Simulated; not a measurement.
# Ge, first-principles data

Ge (diamond, Fd-3m), a = b = c = 5.675 Å, α = β = γ = 90.00°; the cell used has 2 atoms.

Space group Fd-3m (No. 227), diamond; conventional cell a = 5.675 Å, b = 5.675 Å, c = 5.675 Å, α = 90.00°, β = 90.00°, γ = 90.00°.

Method: PBEsol (plane waves, PAW). The cell and atoms are relaxed at this level. Other levels are named where they apply.

### Cell and energy

```json
{
 "volume_per_atom": "22.85 Å³",
 "density": "5.28 g/cm³"
}
```

### Electronic structure

```json
{
 "electronic_character": "no gap, with almost no states at the Fermi level (zero-gap or semimetallic)",
 "Density of states at the Fermi level": "0.00 states/eV per atom (mean over ±0.08 eV)",
 "HSE06 gap on the PBEsol cell": "0.77 eV (a hybrid on a coarse mesh can open a false gap in a semimetal)",
 "Gap with spin–orbit coupling": "none (metallic)"
}
```

### Mechanics

```json
{
  "Bulk modulus (Birch–Murnaghan fit)": "671 kbar",
  "Pressure derivative B′": "4.9",
  "Elastic constants (relaxed ions, GPa)": "C11 = 114, C12 = 43.8, C44 = 58.0",
  "mechanical_stability": "stable (all eigenvalues of C positive)",
  "hill_bulk_and_shear_moduli": "67.2 and 47.4 GPa",
  "Young's modulus": "115 GPa",
  "Poisson's ratio": "0.21",
  "debye_temperature_from_the_elastic_constants": "348 K"
}
```

### Phonons

```json
{
  "highest_zone_centre_frequency": "282 cm^-1",
  "zone_centre_stability": "no imaginary mode at Γ"
}
```

Measured values beside these (the calculation is for a static lattice, so differences also hold thermal and zero-point effects unless the basis says static lattice):

```tsv
quantity	measured	PBEsol	basis and source
gap (eV)	0.79	0.00 (0.00 with spin–orbit coupling)	static lattice; measured zero-point renormalisation of 52 meV added back; as given in Anna Miglio, Véronique Brousseau-Couture, Emile Godbout et al., npj Computational Materials (2020), arXiv:2011.12765
a (Å)	5.644	5.675	static lattice; 0 K; static lattice: zero-point anharmonic expansion removed; as given in Daniel Mejia-Rodriguez, S. B. Trickey, Physical review. B. (2018), arXiv:1807.09216
B₀ (GPa)	77.3	67.1	static lattice; 0 K; low-temperature value with the zero-point effect removed; as given in arXiv:2110.11888
K_Hill (GPa)	75.8	67.2	temperature not stated; as given in Cormac Toher, Corey Oses, Jose J. Plata et al., Physical Review Materials (2017), arXiv:1611.05714
G_Hill (GPa)	55.3	47.4	temperature not stated; as given in Cormac Toher, Corey Oses, Jose J. Plata et al., Physical Review Materials (2017), arXiv:1611.05714
C11 (GPa)	131	114	0 K or low temperature; as given in arXiv:2110.11888
C12 (GPa)	49.0	43.8	0 K or low temperature; as given in arXiv:2110.11888
C44 (GPa)	68.0	58.0	0 K or low temperature; as given in arXiv:2110.11888
```

The cell was relaxed with PBEsol under the symmetry of its start. As this level gives no gap, shear constants depend on the k-mesh and smearing (Fermi–Dirac, 0.1 eV here). As this level gives no gap, phonon frequencies hold no LO–TO term and depend on the k-mesh and smearing (Fermi–Dirac, 0.1 eV here). Scalar-relativistic: spin–orbit coupling is off unless named, which matters more the heavier the elements.

Potentials: the earlier of the program's two PAW sets. The files were generated under PBE; for other functionals the program regenerates the frozen cores, and for LDA and PBEsol the local potential too.
